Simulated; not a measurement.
# C2H6 (SMILES CC): functionals against CCSD(T) at one geometry

The atoms stand at a structure displaced at random from a GFN2-xTB minimum. How far do the functionals agree with CCSD(T) there?

Program: an electronic-structure code, Gaussian basis. Level of theory: single points in def2-TZVPP. These are calculated values, not measurements.

Correlated methods freeze the cores.

### 1 Starting geometry

SMILES `CC`, 8 atoms, charge 0, spin multiplicity 1.

Atoms are counted from 1 here; the program's logs count them from 0.

Bond lengths: C1–C2 1.534 Å, C1–H3 1.079 Å, C1–H4 1.090 Å, C1–H5 1.045 Å, C2–H6 1.045 Å, C2–H7 1.033 Å, C2–H8 1.107 Å. Angles: C2–C1–H3 111.9°, C2–C1–H4 110.6°, C2–C1–H5 108.5°, H3–C1–H4 107.9°, H3–C1–H5 111.7°, H4–C1–H5 106.1°, C1–C2–H6 110.4°, C1–C2–H7 108.7°, C1–C2–H8 108.7°, H6–C2–H7 112.6°, H6–C2–H8 106.7°, H7–C2–H8 109.7°.

Coordinates:

```xyz
8

C    -0.30550    0.10940   -0.67680
C     0.34190   -0.10810    0.69710
H     0.08840   -0.56750   -1.41960
H    -1.38360   -0.04400   -0.62220
H    -0.16870    1.10770   -0.95330
H    -0.09550    0.52020    1.40910
H     1.36070    0.03920    0.61030
H     0.14230   -1.14720    1.02320
```

### 2 CCSD(T)/def2-TZVPP

The input, run/in.yaml:

```yaml
crystal:
  periodic: [false, false, false]
  atoms:
    - {symbol: C, position_ang: [-0.305500, 0.109400, -0.676800]}
    - {symbol: C, position_ang: [0.341900, -0.108100, 0.697100]}
    - {symbol: H, position_ang: [0.088400, -0.567500, -1.419600]}
    - {symbol: H, position_ang: [-1.383600, -0.044000, -0.622200]}
    - {symbol: H, position_ang: [-0.168700, 1.107700, -0.953300]}
    - {symbol: H, position_ang: [-0.095500, 0.520200, 1.409100]}
    - {symbol: H, position_ang: [1.360700, 0.039200, 0.610300]}
    - {symbol: H, position_ang: [0.142300, -1.147200, 1.023200]}
basis:
  gaussian: {orbitals: def2-TZVPP}
correlation: {method: ccsd_t}
output: {forces: true}
```

No record of the launch command was kept for these runs.

### 3 PBE0-D4/def2-TZVPP

Changes to run/in.yaml since step 2:

```diff
@@ -13,3 +13,3 @@
   gaussian: {orbitals: def2-TZVPP}
-correlation: {method: ccsd_t}
-output: {forces: true}
+hamiltonian: {xc: pbe0, dispersion: d4}
+output: {forces: true, orbitals: {seedname: orbitals}}
```

### 4 wB97M-V/def2-TZVPP

Changes to run/in.yaml since step 3:

```diff
@@ -13,3 +13,3 @@
   gaussian: {orbitals: def2-TZVPP}
-hamiltonian: {xc: pbe0, dispersion: d4}
-output: {forces: true, orbitals: {seedname: orbitals}}
+hamiltonian: {xc: {name: wB97M-V}}
+output: {forces: true}
```

### 5 r2SCAN-D4/def2-TZVPP

Changes to run/in.yaml since step 4:

```diff
@@ -13,3 +13,3 @@
   gaussian: {orbitals: def2-TZVPP}
-hamiltonian: {xc: {name: wB97M-V}}
+hamiltonian: {xc: r2scan, dispersion: d4}
 output: {forces: true}
```

### 6 PBE-D4/def2-TZVPP

Changes to run/in.yaml since step 5:

```diff
@@ -13,3 +13,3 @@
   gaussian: {orbitals: def2-TZVPP}
-hamiltonian: {xc: r2scan, dispersion: d4}
+hamiltonian: {xc: pbe, dispersion: d4}
 output: {forces: true}
```

### 7 CAM-B3LYP-D4/def2-TZVPP

Changes to run/in.yaml since step 6:

```diff
@@ -13,3 +13,3 @@
   gaussian: {orbitals: def2-TZVPP}
-hamiltonian: {xc: pbe, dispersion: d4}
+hamiltonian: {xc: {name: CAM-B3LYP}, dispersion: d4}
 output: {forces: true}
```

### 8 revPBE-D4/def2-TZVPP

Changes to run/in.yaml since step 7:

```diff
@@ -13,3 +13,3 @@
   gaussian: {orbitals: def2-TZVPP}
-hamiltonian: {xc: {name: CAM-B3LYP}, dispersion: d4}
+hamiltonian: {xc: {name: revPBE}, dispersion: d4}
 output: {forces: true}
```

(Steps that only read results are left out.)

Q: Predict the outcome of this session. Wanted: energy less free atoms, CCSD(T)/def2-TZVPP; RMS force component; RMS force error; HOMO and LUMO, PBE0-D4; T1 diagnostic.

As calculated:

| quantity | value |
| --- | --- |
| energy less free atoms, CCSD(T)/def2-TZVPP | -2909.1 kJ/mol |
| RMS force component | 0.989 to 1.073 eV/Å over the methods |
| RMS force error | PBE0-D4 0.080, wB97M-V 0.042, r2SCAN-D4 0.038, PBE-D4 0.132, CAM-B3LYP-D4 0.060, revPBE-D4 0.134 eV/Å |
| HOMO and LUMO, PBE0-D4 | -9.61 and 1.48 eV |
| T1 diagnostic | 0.007 |

**Reading.** Against CCSD(T) the functionals' energies less atoms differ by -78.4 to -26.3 kJ/mol, PBE-D4 by -78.4 kJ/mol. The reference is not at the basis limit: in triple zeta CCSD(T) underbinds, which counts against methods that bind more; the gaps are no ranking. For forces r2SCAN-D4 does best and revPBE-D4 worst. Frozen-core CCSD(T) forces in triple zeta carry basis errors of their own, and this is one geometry, so small gaps rank nothing.

**Sources of the measured values.**

Gas-phase NMR on pure $^{13}$C-enriched ethane at room temperature, extrapolated to zero density, gives absolute isotropic shieldings for $^{13}$C$_2$H$_6$ of $180.775 \pm 0.002$ ppm for carbon and $29.889 \pm 0.002$ ppm for hydrogen [1]. Both rest on adopted shieldings of liquid TMS, $186.37$ and $32.815$ ppm [1], so the absolute carbon scale is less certain than the quoted error suggests. The spin–spin couplings are $^1J(\mathrm{C,H}) = 124.98 \pm 0.03$ Hz, $^1J(\mathrm{C,C}) = 35.00 \pm 0.02$ Hz, $^2J(\mathrm{C,H}) = -4.79 \pm 0.02$ Hz and $^3J(\mathrm{H,H}) = 8.08 \pm 0.02$ Hz [1]. The last is an average over internal rotation, to be compared with a weighted mean of gauche and trans couplings. Earlier measurements quoted in the same paper differ from these couplings by up to about $0.6$ Hz [1].

The infrared bands come from ethane formed within ices, not from the gas. The CH$_3$ rock lies at $822$ cm$^{-1}$ in a UV-irradiated CH$_3$OH:CH$_4$ ice at 30 K [2]. In an ice grown from C$_2$H$_2$, CO and H on gold at 10 K, bands at $1371$ and $2882$ cm$^{-1}$ are assigned to $\nu_6$ and $\nu_5$ [3]. Ethane produced from acetic acid in xenon at 10 K absorbs at $2880$ and $2973$ cm$^{-1}$ [4]; the lower band agrees with the $\nu_5$ position to $2$ cm$^{-1}$. Against a static calculation at the equilibrium geometry, vibrational averaging lowers both shieldings, while the C–H stretching bands fall roughly $100$ cm$^{-1}$ or more below harmonic values, mostly through anharmonicity and only by about $10$ cm$^{-1}$ through the surroundings.

Sources

[1] "Gas-Phase Studies of NMR Shielding and Indirect Spin–Spin Coupling in 13C-Enriched Ethane and Ethylene" (2024, doi:10.3390/molecules29184460)
[2] "Formation rates of complex organics in UV irradiated CH3OH-rich ices I: Experiments" (2009, arXiv:0908.1169)
[3] "Formation of interstellar propanal and 1-propanol ice: a pathway involving solid-state CO hydrogenation" (2019, arXiv:1905.07801)
[4] "UV-photoprocessing of acetic acid (CH3COOH)-bearing interstellar ice analogs" (2023, arXiv:2312.01845)

Wall times with 8 atoms in the input: PBE-D4/def2-TZVPP, 0.6 s; revPBE-D4/def2-TZVPP, 0.6 s; PBE0-D4/def2-TZVPP, 0.7 s; CAM-B3LYP-D4/def2-TZVPP, 0.8 s; r2SCAN-D4/def2-TZVPP, 1.1 s; wB97M-V/def2-TZVPP, 2 s; CCSD(T)/def2-TZVPP, 21 s. They ran on 4 threads (processor not recorded). Each time covers all that its run computed. The program was a development build.
